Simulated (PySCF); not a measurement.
**CS (carbon monosulfide): PBE0/STO-3G**

Aim: the energy change on altering one bond length of CS (carbon monosulfide) at PBE0/STO-3G, from 2 runs. The job is set up through a Python script.

The results are computed with PySCF 2.14.0.

**Experimental background.**

NIST CCCBDB quotes, for the gas: dipole moment 1.98 D.

The session ends by setting its results against them.

### 1 The structure to begin with

CS has 2 atoms, charge 0, and is taken as a singlet. SMILES: `[C-]#[S+]`. Geometry: the measured bond length.

Bond lengths: C1–S2 1.535 Å.

### 2 A single-point energy at PBE0/STO-3G

The input, job.py:

```python
from pyscf import gto, dft

system = gto.Mole()
system.atom = '''
C      0.000000     0.000000     0.000000
S      0.000000     0.000000     2.900618
'''
system.unit = 'bohr'
system.verbose = 3
system.basis = 'sto-3g'
system.max_memory = 1860
system.charge = 0
system.build()

mf = dft.RKS(system)
mf.xc = 'pbe0'
mf.grids.level = 5
mf.conv_tol = 1e-10
mf.kernel()
if not mf.converged:
    mf = mf.newton().run(mf.mo_coeff, mf.mo_occ)

e_final = mf.e_tot
print('E = %.10f Eh' % e_final)
```

Run with:

```sh
$ OMP_NUM_THREADS=1 python job.py
```

Standard output:

```text
converged SCF energy = -431.13967370745
E = -431.1396737075 Eh
```

Wall time 1.2 s (1 thread of Arm Neoverse V1, shared host); peak memory 0.16 GiB.

### 3 The distorted shape, same level

The input, run.py:

```python
from pyscf import gto, dft

mol = gto.Mole()
mol.atom = '''
C        0.000000       0.000000      -0.767459
S        0.000000       0.000000       1.534941
'''
mol.basis = 'sto-3g'
mol.verbose = 3
mol.max_memory = 1860
mol.build()

mf = dft.RKS(mol, xc='pbe0')
mf.conv_tol = 1e-10
mf.grids.level = 5
mf.kernel()
if not mf.converged:
    mf = mf.newton().run(mf.mo_coeff, mf.mo_occ)

etot = mf.e_tot
print('E = %.10f Eh' % etot)
```

Run with:

```sh
$ OMP_NUM_THREADS=1 python run.py
```

Standard output:

```text
converged SCF energy = -430.906507409228
E = -430.9065074092 Eh
```

Run time: 1.6 s. Hardware: 1 thread of Arm Neoverse V1, shared host; peak memory 0.16 GiB.

### 4 Summary of results

At PBE0/STO-3G:

```
                                                         quantity          value
                                        first shape: total energy  -431.13967 Eh
                                       first shape: dipole moment         1.45 D
                                         first shape: HOMO energy       -5.26 eV
                                         first shape: LUMO energy        2.03 eV
                                       first shape: HOMO–LUMO gap        7.29 eV
                                    distorted shape: total energy  -430.90651 Eh
                                   distorted shape: dipole moment         0.45 D
                                     distorted shape: HOMO energy       -3.37 eV
                                     distorted shape: LUMO energy       -0.23 eV
                                   distorted shape: HOMO–LUMO gap        3.15 eV
energy change with the C1–S2 bond stretched from 1.535 to 2.302 Å       6.345 eV
```

In words: With the C1–S2 bond stretched from 1.535 to 2.302 Å the energy rises by 6.34 eV (146 kcal/mol). The first shape isn't relaxed at this level, so the change isn't measured from a minimum. A restricted reference can't describe the breaking bond well at this length. The measured dipole moment is 1.98 D (NIST CCCBDB); the computed value is 0.53 D (27 %) too low.
